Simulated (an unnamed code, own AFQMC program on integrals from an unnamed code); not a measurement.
**CH₃Si (doublet): AFQMC on the coupled-cluster ladder at distance Si1–C2 = 2.120 Å, cc-pVDZ**

How near does AFQMC come to the top of the ladder for CH₃Si (doublet)?

The runs use the unnamed code, Gaussian basis, and an in-house AFQMC program on its integrals; all values are calculated; cc-pVDZ, frozen cores.

Plan: PBE (unrestricted); r2SCAN (unrestricted); PBE0 (unrestricted); B3LYP (unrestricted); wB97M-V (unrestricted); B2PLYP (unrestricted); CCSD(T) on UHF; Phaseless AFQMC, CISD trial on UHF; CCSD(T) on ROHF; Phaseless AFQMC, CISD trial on ROHF.

2 further runs of the same task are left out: 1 for a known fault of the program, 1 that didn't finish.

### 1 The geometry

The geometry derives from a PBE0/def2-TZVP stationary point (not a proven minimum). One bond is set to the value named and the two fragments are kept rigid.

5 atoms, charge 0, spin multiplicity 2.

Atoms are counted from 1 here; the program's logs count them from 0.

Bond lengths: Si1–H3 1.488 Å, Si1–H4 1.488 Å, Si1–H5 1.492 Å. Angles: H3–Si1–H4 109.7°, H3–Si1–H5 110.2°, H4–Si1–H5 110.2°.

As a file:

```xyz
5

Si   -0.0036    0.0000    0.5569
C     0.0260    0.0000   -1.5629
H     0.6296   -1.2164    1.1340
H     0.6298    1.2163    1.1340
H    -1.4689    0.0001    0.8394
```

### 2 PBE (unrestricted)

in.yaml

```yaml
crystal:
  periodic: [false, false, false]
  atoms:
    - {symbol: Si, position_ang: [-0.003613, 0.000000, 0.556865]}
    - {symbol: C, position_ang: [0.026042, -0.000001, -1.562927]}
    - {symbol: H, position_ang: [0.629558, -1.216386, 1.133979]}
    - {symbol: H, position_ang: [0.629753, 1.216284, 1.133980]}
    - {symbol: H, position_ang: [-1.468948, 0.000117, 0.839372]}
basis:
  gaussian: {orbitals: cc-pVDZ}
magnetization: {spin_polarized: true, initial_magnetization: 1}
hamiltonian: {xc: {name: PBE}}
output: {orbitals: {seedname: orbitals}}
```

The run is started by

```sh
$ dft run in.yaml --threads 1 --pin off --events-out ev --progress --plain --max-ram 1382MiB
```

The log of the run:

```text
Functional definition: PBE
  name "PBE"
  cite "Perdew, Burke & Ernzerhof, Phys. Rev. Lett. 77, 3865 (1996) doi:10.1103/PhysRevLett.77.3865"
  parent pbe
  parameter kappa = 0.804
  parameter beta = 0.06672455060314922
  exchange = pbe_x(kappa = kappa, mu = beta*pi^2/3)
  correlation = pbe_c(beta = beta)
592 factors; their error is unknown
mean field evaluation 1: about -8950.5082 eV, gradient 9.3e0 eV
mean field evaluation 2: about -8950.9913 eV, gradient 5.8e0 eV
mean field evaluation 4: about -8951.2422 eV, gradient 5.9e-1 eV
mean field evaluation 8: about -8951.2324 eV, gradient 6.1e-2 eV
mean field evaluation 16: about -8951.2772 eV, gradient 6.9e-2 eV
mean field evaluation 32: about -8949.5867 eV, gradient 6.5e0 eV
mean field evaluation 64: about -8951.1978 eV, gradient 4.6e-1 eV
mean field evaluation 96: about -8951.2743 eV, gradient 1.1e-1 eV
mean field -8951.27778987 eV, -328.9533913837 hartree, gradient 3.1e-6 eV, S^2 1.069193; 10 other end points of the search recorded, 0 dependent functions left out
reference -8951.27781894 eV, -328.9533924519 hartree; 12, 11 occupied and 35, 36 virtual orbitals, 592 factors
Total energy: -8951.27781894 eV, -328.9533924519 hartree
```

Run time: 6.5 s. Hardware: 1 thread of Arm Neoverse V2, shared host.

From the report: ⟨S²⟩ of the determinant 1.069 (pure doublet: 0.75).

### 3 r2SCAN (unrestricted)

in.yaml: that of step 2 with these lines changed.

```diff
@@ -11,3 +11,2 @@
 magnetization: {spin_polarized: true, initial_magnetization: 1}
-hamiltonian: {xc: {name: PBE}}
-output: {orbitals: {seedname: orbitals}}
+hamiltonian: {xc: {name: r2SCAN}}
```

Same command.

The log of the run, cut to the lines that bear on the results:

```text
Functional definition: r2SCAN
  name "r2SCAN"
  cite "Furness, Kaplan, Ning, Perdew & Sun, J. Phys. Chem. Lett. 11, 8208 (2020) doi:10.1021/acs.jpclett.0c02405"
  cite "Furness, Kaplan, Ning, Perdew & Sun, J. Phys. Chem. Lett. 11, 9248 (2020) doi:10.1021/acs.jpclett.0c03077"
  parent r2scan
[...]
592 factors; their error is unknown
[...]
mean field -8955.66114616 eV, -329.1144767562 hartree, gradient 9.8e-6 eV, S^2 1.265782; 6 other end points of the search recorded, 0 dependent functions left out
reference -8955.66115529 eV, -329.1144770916 hartree; 12, 11 occupied and 35, 36 virtual orbitals, 592 factors
Total energy: -8955.66115529 eV, -329.1144770916 hartree
```

Run time: 15 s. Hardware: 1 thread of Arm Neoverse V2, shared host.

From the report: ⟨S²⟩ of the determinant 1.266 (pure doublet: 0.75). The determinant is far from a pure spin state, so its energy mixes those of several spin states (harmless only where they are near-degenerate, as at dissociation).

### 4 PBE0 (unrestricted)

in.yaml: that of step 3 with these lines changed.

```diff
@@ -11,2 +11,3 @@
 magnetization: {spin_polarized: true, initial_magnetization: 1}
-hamiltonian: {xc: {name: r2SCAN}}
+hamiltonian: {xc: {name: PBE0}}
+output: {orbitals: {seedname: orbitals}}
```

Same command.

The log of the run, cut to the lines that bear on the results:

```text
Functional definition: PBE0
  name "PBE0"
  cite "Adamo & Barone, J. Chem. Phys. 110, 6158 (1999) doi:10.1063/1.478522"
  cite "Perdew, Burke & Ernzerhof, Phys. Rev. Lett. 77, 3865 (1996) doi:10.1103/PhysRevLett.77.3865"
  parent pbe
[...]
444 factors; integrals over basis functions are off by at most 1.2e-3 eV
[...]
mean field -8952.31053230 eV, -328.9913439681 hartree, gradient 2.8e-6 eV, S^2 1.129327; 4 other end points of the search recorded, 0 dependent functions left out
reference -8952.31055408 eV, -328.9913447686 hartree; 12, 11 occupied and 35, 36 virtual orbitals, 444 factors
Total energy: -8952.31055408 eV, -328.9913447686 hartree
```

Run time: 4 s. Hardware: 1 thread of Arm Neoverse V2, shared host.

From the report: ⟨S²⟩ of the determinant 1.129 (pure doublet: 0.75).

### 5 B3LYP (unrestricted)

in.yaml: that of step 4 with these lines changed.

```diff
@@ -11,3 +11,2 @@
 magnetization: {spin_polarized: true, initial_magnetization: 1}
-hamiltonian: {xc: {name: PBE0}}
-output: {orbitals: {seedname: orbitals}}
+hamiltonian: {xc: {name: B3LYP}}
```

The command is unchanged.

The log of the run, cut to the lines that bear on the results:

```text
Functional definition: B3LYP
  name "B3LYP"
  cite "Stephens, Devlin, Chabalowski & Frisch, J. Phys. Chem. 98, 11623 (1994) doi:10.1021/j100096a001"
  cite "Becke, Phys. Rev. A 38, 3098 (1988) doi:10.1103/PhysRevA.38.3098"
  cite "Lee, Yang & Parr, Phys. Rev. B 37, 785 (1988) doi:10.1103/PhysRevB.37.785"
  cite "Vosko, Wilk & Nusair, Can. J. Phys. 58, 1200 (1980) doi:10.1139/p80-159"
[...]
444 factors; integrals over basis functions are off by at most 1.2e-3 eV
[...]
mean field -8957.79151309 eV, -329.1927662970 hartree, gradient 3.0e-6 eV, S^2 1.007838; 5 other end points of the search recorded, 0 dependent functions left out
reference -8957.79171939 eV, -329.1927738783 hartree; 12, 11 occupied and 35, 36 virtual orbitals, 444 factors
Total energy: -8957.79171939 eV, -329.1927738783 hartree
```

Wall time 4.7 s (1 thread of Arm Neoverse V2, shared host).

From the report: ⟨S²⟩ of the determinant 1.008 (pure doublet: 0.75).

### 6 wB97M-V (unrestricted)

in.yaml: that of step 5 with these lines changed.

```diff
@@ -11,2 +11,3 @@
 magnetization: {spin_polarized: true, initial_magnetization: 1}
-hamiltonian: {xc: {name: B3LYP}}
+hamiltonian: {xc: {name: wB97M-V}}
+output: {orbitals: {seedname: orbitals}}
```

The command is unchanged.

The log of the run, cut to the lines that bear on the results:

```text
Functional definition: wB97M-V
  name "wB97M-V"
  cite "Mardirossian & Head-Gordon, J. Chem. Phys. 144, 214110 (2016) doi:10.1063/1.4952647"
  cite "Becke, J. Chem. Phys. 107, 8554 (1997) doi:10.1063/1.475007"
  cite "Vydrov & Van Voorhis, J. Chem. Phys. 133, 244103 (2010) doi:10.1063/1.3521275"
  # Of w^i u^j: cxij and so on, Table III.
[...]
  gx(w, u) = 1 - cx + cx01*u + cx10*w
  gss(w, u) = css00 + css04*u^4 + css10*w + css20*w^2 + css43*w^4*u^3
  gos(w, u) = cos00 + cos10*w + (cos20 + cos21*u)*w^2 + (cos60 + cos61*u)*w^6
[...]
      + integral(e_c_pw_mod_opposite_spin*gos(b97_w_opposite, b97_u_opposite)) + vv10(b, c)
444 factors; integrals over basis functions are off by at most 1.2e-3 eV
162 factors; integrals over basis functions are off by at most 1.1e-5 eV
[...]
mean field -8955.72953826 eV, -329.1169901195 hartree, gradient 6.1e-6 eV, S^2 0.753842; 3 other end points of the search recorded, 0 dependent functions left out
reference -8955.72957232 eV, -329.1169913712 hartree; 12, 11 occupied and 35, 36 virtual orbitals, 444 factors
Total energy: -8955.72957232 eV, -329.1169913712 hartree
```

It took 12 s on 1 thread of Arm Neoverse V2, shared host.

From the report: ⟨S²⟩ of the determinant 0.754 (pure doublet: 0.75).

### 7 B2PLYP (unrestricted)

in.yaml: that of step 6 with these lines changed.

```diff
@@ -11,3 +11,3 @@
 magnetization: {spin_polarized: true, initial_magnetization: 1}
-hamiltonian: {xc: {name: wB97M-V}}
-output: {orbitals: {seedname: orbitals}}
+hamiltonian: {xc: {name: B2PLYP}}
+correlation: {electrons: outside_noble_gas}
```

Same command.

The log of the run, cut to the lines that bear on the results:

```text
Functional definition: B2PLYP
  name "B2PLYP"
  cite "Grimme, J. Chem. Phys. 124, 034108 (2006) doi:10.1063/1.2148954"
  cite "Becke, Phys. Rev. A 38, 3098 (1988) doi:10.1103/PhysRevA.38.3098"
  cite "Lee, Yang & Parr, Phys. Rev. B 37, 785 (1988) doi:10.1103/PhysRevB.37.785"
[...]
444 factors; integrals over basis functions are off by at most 1.2e-3 eV
[...]
mean field -8950.74997215 eV, -328.9339944404 hartree, gradient 3.4e-6 eV, S^2 1.147052; 5 other end points of the search recorded, 0 dependent functions left out
6 core orbitals not correlated: weight in the atoms' cores, before any rotation towards them, 1.000 or more for the frozen orbitals, at most 0.000 for the correlated occupied ones
reference -8950.75010340 eV, -328.9339992638 hartree; 6, 5 occupied and 35, 36 virtual orbitals, 444 factors
second order -5.84525103 eV of doubles, -0.00000000 eV of singles
Total energy: -8952.32832118 eV, -328.9919976974 hartree
```

Run time: 5 s. Hardware: 1 thread of Arm Neoverse V2, shared host.

From the report: ⟨S²⟩ of the determinant 1.147 (pure doublet: 0.75).

### 8 CCSD(T) on UHF

in.yaml: that of step 7 with these lines changed.

```diff
@@ -11,3 +11,2 @@
 magnetization: {spin_polarized: true, initial_magnetization: 1}
-hamiltonian: {xc: {name: B2PLYP}}
-correlation: {electrons: outside_noble_gas}
+correlation: {method: ccsd_t, electrons: outside_noble_gas, hamiltonian_folder: ham}
```

The command is unchanged.

The log of the run, cut to the lines that bear on the results:

```text
Functional definition: HF
  name "HF"
  cite "Fock, Z. Phys. 61, 126 (1930) doi:10.1007/BF01340294"
  parent pbe
[...]
444 factors; integrals over basis functions are off by at most 1.2e-3 eV
[...]
mean field -8935.26803092 eV, -328.3650435942 hartree, gradient 3.6e-6 eV, S^2 1.330871; 21 other end points of the search recorded, 0 dependent functions left out
determinant -8935.26803092 eV, -328.3650435942 hartree, with singles and doubles -8941.12603579 eV, -328.5803213023 hartree
determinant -8935.26531061 eV, -328.3649436247 hartree, with singles and doubles -8941.12608899 eV, -328.5803232574 hartree
determinant -8935.22925922 eV, -328.3636187605 hartree, with singles and doubles -8941.07418971 eV, -328.5784159941 hartree
determinant -8934.97811385 eV, -328.3543893383 hartree, with singles and doubles -8941.12510799 eV, -328.5802872064 hartree
[...]
determinant -8935.26803092 eV, -328.3650435942 hartree, with singles and doubles -8941.16919434 eV, -328.5819073497 hartree
determinant -8935.26531061 eV, -328.3649436247 hartree, with singles and doubles -8941.16878303 eV, -328.5818922346 hartree
determinant -8935.22925922 eV, -328.3636187605 hartree, with singles and doubles -8941.11237070 eV, -328.5798191195 hartree
determinant -8934.97811385 eV, -328.3543893383 hartree, with singles and doubles -8941.12581967 eV, -328.5803133600 hartree
6 core orbitals not correlated: weight in the atoms' cores, before any rotation towards them, 1.000 or more for the frozen orbitals, at most 0.000 for the correlated occupied ones
reference -8935.26531061 eV, -328.3649436247 hartree; 6, 5 occupied and 35, 36 virtual orbitals, 444 factors
second order -4.51681118 eV of doubles, -0.00000000 eV of singles
cycle   1  -5.90347671 eV  change   -4.3e-6 eV  update   5.4e-6
cycle   2  -5.90348076 eV  change   -4.0e-6 eV  update   4.3e-6
perturbative correction -0.16249134 eV, -0.0059714465 hartree
Total energy: -8941.33128271 eV, -328.5878639875 hartree
```

Run time: 10 s. Hardware: 1 thread of Arm Neoverse V2, shared host.

From the report: ⟨S²⟩ of the determinant 1.326 (pure doublet: 0.75); correlation -6.0660 eV; T1 0.076; largest double amplitude 0.06. The determinant is far from a pure spin state, so its energy mixes those of several spin states (harmless only where they are near-degenerate, as at dissociation).

This run also writes the integrals to the folder ham.

[end of part 1 of 2]
